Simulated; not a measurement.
# CH₇N₃: a spread of methods and bases, part 2 of 2

Gaussian basis; the settings change from run to run. The steps go on from the part before.

## Step 9: RPA/def2-TZVPP

This run has atoms shaken by 0.15 Å, density fitting with cc-pVTZ-jkfit.

in.yaml

```yaml
crystal:
  periodic: [false, false, false]
  atoms:
    - {symbol: N, position_ang: [-0.848003, 1.271710, -0.052826]}
    - {symbol: C, position_ang: [0.375700, 0.221711, -0.025256]}
    - {symbol: N, position_ang: [0.542598, -0.772507, 1.134848]}
    - {symbol: N, position_ang: [1.173700, -0.354424, -1.059360]}
    - {symbol: H, position_ang: [-1.475171, 0.582905, -0.708829]}
    - {symbol: H, position_ang: [-1.294903, 1.749808, 0.872279]}
    - {symbol: H, position_ang: [0.941258, 1.044857, 0.653663]}
    - {symbol: H, position_ang: [0.672732, -1.664704, 1.438027]}
    - {symbol: H, position_ang: [-0.722567, -1.466945, 0.690645]}
    - {symbol: H, position_ang: [0.914248, 0.272726, -1.737158]}
    - {symbol: H, position_ang: [0.298766, -1.097734, -1.220085]}
basis:
  gaussian: {orbitals: def2-TZVPP, fitting: {mean_field: cc-pVTZ-jkfit}}
hamiltonian: {xc: {name: r2SCAN}}
correlation: {method: rpa}
```

Launch:

```sh
$ dft run in.yaml --threads 2 --pin off --events-out ev --progress --plain --max-ram 4352MiB
```

The log of the run:

```text
Functional definition: r2SCAN
  name "r2SCAN"
  cite "Furness, Kaplan, Ning, Perdew & Sun, J. Phys. Chem. Lett. 11, 8208 (2020) doi:10.1021/acs.jpclett.0c02405"
  cite "Furness, Kaplan, Ning, Perdew & Sun, J. Phys. Chem. Lett. 11, 9248 (2020) doi:10.1021/acs.jpclett.0c03077"
  parent r2scan
  parameter k0 = 0.174
  parameter k1 = 0.065
  parameter a1 = 4.9479
  exchange = r2scan_x(k0 = k0, k1 = k1, a1 = a1)
  correlation = r2scan_c
526 factors; integrals over basis functions are off by at most 7.4e-1 eV
mean field evaluation 1: about -5596.0608 eV, gradient 8.8e1 eV
mean field evaluation 2: about -5596.0663 eV, gradient 8.8e1 eV
mean field evaluation 4: about -5608.7634 eV, gradient 3.9e1 eV
mean field evaluation 8: about -5612.5975 eV, gradient 9.4e-1 eV
mean field evaluation 16: about -5612.6033 eV, gradient 1.7e-4 eV
mean field evaluation 32: about -5582.6378 eV, gradient 9.0e1 eV
mean field -5612.60330861 eV, -206.2593672324 hartree, gradient 2.3e-6 eV, S^2 0.000000; 1 other end points of the search recorded, 0 dependent functions left out
4 core orbitals not correlated: weight in the atoms' cores, before any rotation towards them, 1.000 or more for the frozen orbitals, at most 0.000 for the correlated occupied ones
reference -5578.23812449 eV, -204.9964700096 hartree; 13, 13 occupied and 205, 205 virtual orbitals, 526 factors
Total energy: -5614.47678463 eV, -206.3282162063 hartree
```

Run time: 7.5 s. Hardware: 2 threads of AMD EPYC 7B13, shared host; peak memory 0.4 GiB.

## Step 10: r2SCAN/6-31G

in.yaml

```yaml
crystal:
  periodic: [false, false, false]
  atoms:
    - {symbol: N, position_ang: [-0.849101, 1.073882, -0.174136]}
    - {symbol: C, position_ang: [0.306339, 0.271713, 0.176512]}
    - {symbol: N, position_ang: [-0.003323, -0.709142, 1.198030]}
    - {symbol: N, position_ang: [0.921306, -0.333170, -0.988567]}
    - {symbol: H, position_ang: [-1.545740, 0.496875, -0.635172]}
    - {symbol: H, position_ang: [-1.275104, 1.445787, 0.667931]}
    - {symbol: H, position_ang: [1.047339, 0.954714, 0.607285]}
    - {symbol: H, position_ang: [0.816153, -1.276386, 1.386612]}
    - {symbol: H, position_ang: [-0.733618, -1.333648, 0.870213]}
    - {symbol: H, position_ang: [1.085186, 0.375795, -1.695239]}
    - {symbol: H, position_ang: [0.295862, -1.023219, -1.392869]}
basis:
  gaussian: {orbitals: 6-31G}
hamiltonian: {xc: {name: r2SCAN}}
output: {forces: true}
```

Launched as before.

The log of the run:

```text
Functional definition: r2SCAN
  name "r2SCAN"
  cite "Furness, Kaplan, Ning, Perdew & Sun, J. Phys. Chem. Lett. 11, 8208 (2020) doi:10.1021/acs.jpclett.0c02405"
  cite "Furness, Kaplan, Ning, Perdew & Sun, J. Phys. Chem. Lett. 11, 9248 (2020) doi:10.1021/acs.jpclett.0c03077"
  parent r2scan
  parameter k0 = 0.174
  parameter k1 = 0.065
  parameter a1 = 4.9479
  exchange = r2scan_x(k0 = k0, k1 = k1, a1 = a1)
  correlation = r2scan_c
747 factors; integrals over basis functions are off by at most 1.9e-4 eV
mean field evaluation 1: about -5604.5941 eV, gradient 7.2e1 eV
mean field evaluation 2: about -5594.6690 eV, gradient 9.6e1 eV
mean field evaluation 4: about -5615.3655 eV, gradient 3.0e-1 eV
mean field evaluation 8: about -5615.3434 eV, gradient 6.0e-2 eV
mean field -5615.34338986 eV, -206.3600633611 hartree, gradient 4.2e-5 eV, S^2 0.000000; 0 other end points of the search recorded, 0 dependent functions left out
the calculation of the forces begins
reference -5615.34339564 eV, -206.3600635732 hartree; 17, 17 occupied and 33, 33 virtual orbitals, 747 factors
Total energy: -5615.34339564 eV, -206.3600635732 hartree
Atom 0 at    -0.849101     1.073882    -0.174136 Å, force    -0.412320     0.008262     0.068547 eV/Å
Atom 1 at     0.306339     0.271713     0.176512 Å, force     0.716778     0.661016     0.416985 eV/Å
Atom 2 at    -0.003323    -0.709142     1.198030 Å, force    -0.009695    -0.415455     0.047474 eV/Å
Atom 3 at     0.921306    -0.333170    -0.988567 Å, force    -0.078352    -0.054225    -0.407135 eV/Å
Atom 4 at    -1.545740     0.496875    -0.635172 Å, force    -0.283189    -0.116777    -0.414316 eV/Å
Atom 5 at    -1.275104     1.445787     0.667931 Å, force    -0.068663     0.403766     0.236853 eV/Å
Atom 6 at     1.047339     0.954714     0.607285 Å, force     0.044657     0.041060     0.025908 eV/Å
Atom 7 at     0.816153    -1.276386     1.386612 Å, force     0.327294    -0.085125     0.330922 eV/Å
Atom 8 at    -0.733618    -1.333648     0.870213 Å, force    -0.475306    -0.194563     0.039854 eV/Å
Atom 9 at     1.085186     0.375795    -1.695239 Å, force     0.346480     0.239025    -0.215939 eV/Å
Atom 10 at     0.295862    -1.023219    -1.392869 Å, force    -0.107685    -0.486985    -0.129152 eV/Å
Dipole moment:    -0.305567    -0.281630    -0.177655 e Å
```

Wall time 1.4 s (2 threads of AMD EPYC 7B13, shared host); peak memory 0.4 GiB.

Largest force 1.060 eV/Å, dipole 2.17 D.

## Step 11: All runs side by side

```csv
level,charge,multiplicity,geometry,functions,energy (eV),time
r2SCANh/aug-pcseg-2,0,1,relaxed,345,-5619.903,9.5 s
PBE/x2c-TZVPPall,1,2,relaxed,222,-5610.891,14 s
BLYP/def2-mTZVPP,0,1,"relaxed, point charge",126,-5622.743,1.4 s
wB97M-V/def2-mTZVPP,0,3,relaxed,126,-5613.092,35 s
rPW86-PBE/def2-SVP,0,1,relaxed,91,-5630.887,2.1 s
PBE0-DH/def2-mTZVPP,0,1,shaken,126,-5615.999,2 s
PBE-QIDH/6-31G*,1,2,relaxed,74,-5601.850,2.7 s
RPA/def2-TZVPP,0,1,shaken,222,-5614.477,7.5 s
r2SCAN/6-31G,0,1,relaxed,50,-5615.343,1.4 s
```

## Step 12: Outcome

The summary covers parts 1 to 2.

```
                                         quantity                      value
                                             runs                          9
                                         quickest    BLYP/def2-mTZVPP, 1.4 s
                                          slowest  wB97M-V/def2-mTZVPP, 35 s
spread of total energies, same state and geometry                    15.5 eV
                  dipole, same state and geometry             1.63 to 2.17 D
```

**Reading.** Run time spans a factor of 25, from BLYP/def2-mTZVPP to wB97M-V/def2-mTZVPP. The jobs differ in tasks and options as well as level. The totals spread over 16 eV; they can't be compared across methods or bases. At the PBE0-D4/def2-TZVP geometry and in the same state, runs without warnings or point charges leave forces up to 1.06 eV/Å (r2SCAN/6-31G).
